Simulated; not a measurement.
Input file for the program:

Input:
```yaml
crystal:
  lattice:
    - [0.0, 2.1228266093, 2.1228266093]
    - [2.1228266093, 0.0, 2.1228266093]
    - [2.1228266093, 2.1228266093, 0.0]
  atoms:
    - { symbol: Fe, position: [0.0, 0.0, 0.0], spin: 3.56 }
    - { symbol: O, position: [0.5, 0.5, 0.5], spin: 0.44 }
kpoints:
  mp_grid: { grid: [17, 17, 17] }
  band_path:
    path:
      - [[0.0, 0.0, 0.0], [0.5, 0.0, 0.5], [0.625, 0.25, 0.625]]  # Γ-X-U
      - [[0.375, 0.375, 0.75], [0.0, 0.0, 0.0], [0.5, 0.5, 0.5], [0.5, 0.25, 0.75], [0.5, 0.0, 0.5]]  # K-Γ-L-W-X
    npoints: 18
basis: { xc_grid: 2 }
hamiltonian:
  xc: pbesol
  pseudopotentials: { kind: paw }
magnetization: { spin_polarized: true }
scf:
  n_extra_bands: 11
  convergence: { dr2_threshold: 0.0000000001 }
  occupations: { method: gaussian, width: 0.05 }
checkpoint: { write: metal.run }
output:
  forces: true
  stress: true
  eigenvalues: true
  cutoff_correction: 700 eV
  dos:
    e_range: [-15.0, 12.0]
    de: 0.05
    nscf_kmesh: { grid: [25, 25, 25] }
    projected: { site_lists: { cell: [Fe, O] } }
```

Output (shortened):

```
Pseudopotential: Fe, paw, valence charge 16
Pseudopotential: O, paw, valence charge 6
Functional definition: PBEsol
Crystal: 2 atoms, lattice volume = 19.133 Å³
Basis set: ecut = 420 eV, 339 PW (Γ), exchange–correlation on 48×48×48 points (8 copies of the dense FFT grid, shifted against one another)
Bands: 22, of which v1, the nominal top of the filled ones, is band 11 counted from 1 (10 counted from 0)
Symmetry: 48 space group operations
Space group: Fm-3m (ITA 225), of the structure as read, at distance tolerance 2.7e-5 Å
k-points: 165 of 4913
Starting moments: Σ|m| = 4 μB on 2 of 2 sites
SCF iter   1: F=—  HF=-5008.016576 eV  |F-HF|=—  |Δ(HF+E_count)|=         —  Δρ=1.01e-1 (↑1.01e-1 ↓8.55e-2)  dr2=5.51e0  dr2_m=6.65e-2  M=3.473 μB ∫|m|=3.474 μB  β_m=0.30  ethr=3.10e-3  ⟨swp⟩=4.3  Hψ=28328  notcnv=0  defer=324
Mixer restart at iter 1: flushing history
preconditioner: auto → none
SCF iter   2: F=—  HF=-5007.708398 eV  |F-HF|=—  |Δ(HF+E_count)|=   3.08e-1  Δρ=5.05e-2 (↑5.05e-2 ↓3.51e-2)  dr2=1.13e0  dr2_m=6.51e-2  M=3.661 μB ∫|m|=3.663 μB  β_m=0.40  ethr=3.10e-3  ⟨swp⟩=3.0  Hψ=15263  notcnv=0  defer=1400
SCF iter   3: F=—  HF=-5008.138493 eV  |F-HF|=—  |Δ(HF+E_count)|=   4.30e-1  Δρ=3.47e-2 (↑3.20e-2 ↓3.47e-2)  dr2=7.71e-2  dr2_m=1.59e-1  M=3.974 μB ∫|m|=3.977 μB  β_m=0.70  ethr=3.10e-3  ⟨swp⟩=2.0  Hψ=11933  notcnv=0  defer=1457
SCF iter   4: F=—  HF=-5008.707187 eV  |F-HF|=—  |Δ(HF+E_count)|=   5.69e-1  Δρ=2.67e-2 (↑9.02e-3 ↓2.67e-2)  dr2=1.28e-1  dr2_m=2.90e-2  M=4.003 μB ∫|m|=4.009 μB  β_m=0.85  ethr=3.51e-4  ⟨swp⟩=2.2  Hψ=14311  notcnv=0  defer=1507
SCF iter   5: F=—  HF=-5008.833973 eV  |F-HF|=—  |Δ(HF+E_count)|=   1.27e-1  Δρ=1.10e-2 (↑1.10e-2 ↓6.22e-3)  dr2=2.31e-2  dr2_m=7.39e-3  M=4.000 μB ∫|m|=4.008 μB  β_m=0.82  ethr=3.51e-4  ⟨swp⟩=3.6  Hψ=12964  notcnv=0  defer=1507
SCF iter   6: F=—  HF=-5008.841977 eV  |F-HF|=—  |Δ(HF+E_count)|=   8.00e-3  Δρ=4.53e-3 (↑4.53e-3 ↓2.81e-3)  dr2=5.83e-4  dr2_m=2.29e-3  M=4.000 μB ∫|m|=4.009 μB  β_m=0.79  ethr=1.05e-4  ⟨swp⟩=2.4  Hψ=12645  notcnv=0  defer=1517
SCF iter   7: F=—  HF=-5008.842369 eV  |F-HF|=—  |Δ(HF+E_count)|=   3.92e-4  Δρ=1.66e-3 (↑1.66e-3 ↓8.60e-4)  dr2=2.78e-4  dr2_m=1.94e-4  M=4.000 μB ∫|m|=4.010 μB  β_m=0.89  ethr=2.65e-6  ⟨swp⟩=2.0  Hψ=9616  notcnv=0  defer=1517
SCF iter   8: F=—  HF=-5008.842347 eV  |F-HF|=—  |Δ(HF+E_count)|=   2.18e-5  Δρ=8.98e-5 (↑3.68e-5 ↓8.98e-5)  dr2=1.92e-6  dr2_m=2.43e-7  M=4.000 μB ∫|m|=4.010 μB  β_m=0.91  ethr=1.26e-6  ⟨swp⟩=1.8  Hψ=8257  notcnv=0  defer=1517
SCF iter  13: F=-5008.842350 eV  HF=-5008.842350 eV  |F-HF|=0.00e0  |Δ(HF+E_count)|=  1.82e-12  Δρ=3.98e-8 (↑1.70e-8 ↓3.98e-8)  dr2=5.89e-13  dr2_m=2.58e-14  M=4.000 μB ∫|m|=4.010 μB  ethr=1.00e-12  ⟨swp⟩=6.7  Hψ=30099  notcnv=0
SCF 1 converged in 13 iterations: F = -5008.842350 eV  dr2 = 5.89e-13
NSCF: frozen V_eff on 110 k-points
NSCF: frozen V_eff on 455 k-points
SCF converged after 13 iterations
Magnetization: 4.0000 μB (13.0000 up, 9.0000 down)
Absolute magnetization: 4.0097 μB (∫|ρ↑−ρ↓|, with the PAW one-centre terms)
Spin contamination: 0.0109 ħ² per cell (⟨S²⟩ above its minimum at these occupations)
Per-site moments (μB) at R_I (Å): [(3.420005095140676, 0.8756659763362501), (0.33529422906706563, 0.8756659763362501)]
Free energy (F): -5008.842350 eV
Harris-Foulkes:  -5008.842350 eV  (|F-HF|=0.00e0)
Internal energy: -5008.840936 eV  (E = F + TS)
E sigma→0 (E₀):  -5008.841643 eV
Entropy (-TS):   -0.001414 eV (-0.707 meV/atom)
Estimated correction to a cutoff of 700 eV: -0.010913 eV
Fermi energy:    15.366916 eV
--- Per-component energies (eV) ---
  E_band       = -250.875409
  E_kinetic    = 516.200000
  E_local      = -2536.645223  (includes V_loc(G=0)·N_el)
  E_nonlocal   = 280.728537
  E_hartree    = 1034.450937
  E_xc         = -186.570558
  E_vxc        = -240.481010  (∫ρ·V_xc dr)
  E_paw        = -1492.093758  (= ΣΔE_a)
  E_vpaw       = -339.582975  (= ΣTr[D̂ρ^β])
  E_aug_tail   = 0.003397  (compensation charges beyond the density's cutoff)
  E_ewald      = -2625.128759
  E_core_change = 0.214490  (= ΣΔE_core)
  E_smearing   = -0.001414  (= −TS)
  E_closure    = 0.000000  (closes the sum)
  Σ components = -5008.842350   (vs F -5008.842350, Δ=0.00e0)
  [band-id]    e_kinetic+e_local+e_nonlocal+2·e_hartree+e_vxc+e_vpaw+e_augmentation_tail = -250.875398   (vs E_band -250.875409, Δ=1.05e-5)
--- Forces (eV/Å), atoms counted from 1 ---
  atom   1  Fe     0.00000000     0.00000000     0.00000000
  atom   2  O      0.00000000     0.00000000     0.00000000
  max |Σ_I F_I| component: 0.0 eV/Å
--- Stress (GPa, compression-positive) ---
       -0.020258       0.000000       0.000000
        0.000000      -0.020258       0.000000
        0.000000       0.000000      -0.020258
  P = ⅓ Tr σ = -0.0203 GPa (-0.203 kbar)
--- Band table (eV; the first three rows and the last of 330) ---
  k-point 0 ↑: bands = ["-74.2090", "-40.3698", "-40.3698", "-40.3698", "-5.7769", "11.2932", "11.2932", "11.2932", "11.4356", "11.4356", "11.4356", "11.6964", "11.6964", "15.5472", "30.4999", "32.5384", "32.5384", "32.5384", "36.6936", "36.6936", "36.6936", "39.4182"]
  k-point 1 ↑: bands = ["-74.2088", "-40.3721", "-40.3701", "-40.3701", "-5.7382", "10.7920", "10.8479", "10.8479", "11.4899", "11.4899", "11.6940", "12.1332", "12.1332", "15.8090", "29.9049", "32.4505", "32.4505", "32.8533", "36.2127", "36.2127", "37.0619", "40.1386"]
  k-point 2 ↑: bands = ["-74.2081", "-40.3785", "-40.3709", "-40.3709", "-5.6251", "10.0180", "10.2988", "10.2988", "11.5722", "11.5722", "11.8814", "12.7330", "12.7330", "16.4540", "28.7332", "32.1018", "32.1018", "33.2955", "35.5966", "35.5966", "38.0859", "41.5438"]
  k-point 164 ↓: bands = ["-70.0862", "-36.3981", "-36.3931", "-36.3734", "-3.7452", "8.7170", "8.9912", "9.5381", "15.1911", "15.4450", "16.2062", "16.5057", "17.2664", "24.3658", "25.1421", "25.4157", "28.5521", "35.8168", "36.6556", "44.7884", "45.2769", "45.3296"]
```

Cost: roughly 30 core-seconds on shared cores.

The PBEsol relaxation kept the symmetry of its start. The final state is ferromagnetic, chosen from 3 collinear starts compared on coarse meshes (ties went to the first, and starts can fall back to one state), not a proven ground state. Textbook magnetic order: antiferromagnetic. No Hubbard U is applied. The measured gap is 2.40 eV (temperature not stated; as given in arXiv:1302.0733), which this level misses.

Potentials: the later of the program's two PAW sets.

The program is a plane-wave DFT code.
